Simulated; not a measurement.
**CeO$_{2}$: computed property card**

CeO$_{2}$:
```
CELL_PARAMETERS angstrom
      0.00000     2.69903     2.69903
      2.69903     0.00000     2.69903
      2.69903     2.69903     0.00000
ATOMIC_POSITIONS crystal
  Ce 0.00000 0.00000 0.00000
  O  0.25000 0.25000 0.25000
  O  0.75000 0.75000 0.75000
```

Space group Fm-3m (No. 225), fluorite; conventional cell a = b = c = 5.3981 Å, α = β = γ = 90.00°.

Method: PBEsol (plane waves, PAW). Structure relaxed to zero pressure with the same functional. Other levels are named where they apply.

**Cell and energy**

```yaml
volume_per_atom: 13.11 Å³
density: 7.27 g/cm³
Formation energy from the elements (no fitted shifts): -3459 meV/atom
```

**Electronic structure**

```yaml
band_gap: 1.98 eV (indirect)
valence_band_maximum: on the K–Γ line, 28 % of the way from K
conduction_band_minimum: at L (4 equivalent valleys)
smallest_direct_gap_on_the_standard_path: 2.08 eV
electron_effective_mass: 1.3, 11, 11 mₑ (principal values)
Electron effective mass with spin–orbit coupling: 1.7, 11, 11 mₑ (principal values)
Weight of the conduction-edge state by species (Voronoi cells): Ce 93 %, O 7 %
hole_effective_mass: 1.1, 1.3, 2.0 mₑ (principal values)
Hole effective mass with spin–orbit coupling: 1.1, 1.3, 1.9 mₑ (principal values)
Weight of the valence-edge state by species (Voronoi cells): O 85 %, Ce 15 %
Gap with spin–orbit coupling: 1.90 eV
```

**Mechanics**

```yaml
Bulk modulus (Birch–Murnaghan fit): 192 GPa
Pressure derivative B′: 4.4
Elastic constants (relaxed ions, GPa): C11 = 358, C12 = 109, C44 = 59.2
mechanical_stability: stable (all eigenvalues of C positive)
hill_bulk_and_shear_moduli: 192 and 80.1 GPa
Young's modulus: 211 GPa
Poisson's ratio: 0.32
debye_temperature_from_the_elastic_constants: 469 K
```

**Dielectric response**

```yaml
Electronic dielectric constant ε∞ (DFPT): 7.77
Static dielectric constant ε0 (ions relaxed, cell fixed): 28.6
Born charges (a third of the trace): Ce +5.77, O -2.88 e
```

**Phonons**

```yaml
Highest zone-centre frequency (without LO–TO term): 434 cm⁻¹
zone_centre_stability: no imaginary mode at Γ
dynamical_stability_on_the_path: stable (no imaginary branch)
zero_point_energy: 55.6 meV/atom
Vibrational entropy at 300 K: 21.5 J/(K·mol of atoms)
```

Measured values beside these (the calculation is for a static lattice, so differences also hold thermal and zero-point effects unless the basis says static lattice):

| quantity | measured | PBEsol | basis and source |
|---|---|---|---|
| a (Å) | 5.391 | 5.398 | 0 K or low temperature; 0 K; extrapolated to 0 K; as given in arXiv:2411.06536 |
| B₀ (GPa) | 220 | 192 | room temperature; as given in High Pressure Brillouin Spectroscopy and X-ray Diffraction of Cerium Dioxide, PMC8269805 |
| ε∞ | 5.31 | 7.77 | temperature not stated; as given in Toward a consistent prediction of defect chemistry in CeO2 (PMC9835833) |
| C11 (GPa) | 403 | 358 | temperature not stated; as given in Atomistic and experimental study on thermal conductivity of bulk and porous cerium dioxide (PMC6474893) |
| C12 (GPa) | 105 | 109 | temperature not stated; as given in Atomistic and experimental study on thermal conductivity of bulk and porous cerium dioxide (PMC6474893) |
| C44 (GPa) | 60.0 | 59.2 | temperature not stated; as given in Atomistic and experimental study on thermal conductivity of bulk and porous cerium dioxide (PMC6474893) |
| ΔH_f (eV/atom) | -3.76 | -3.46 | room temperature; 298 K; as given in CRC Handbook of Chemistry and Physics, Standard Thermodynamic Properties of Chemical Substances |

Symmetry was held in the PBEsol relaxation. The run is not spin-polarised. The 4f shell is in the valence. No Hubbard U is applied. The references are the lowest solids computed at this level, not always the standard phases (solids in place of the gases). Spin–orbit coupling is left out wherever it is not named.

Potentials: the later of the program's two PAW sets.
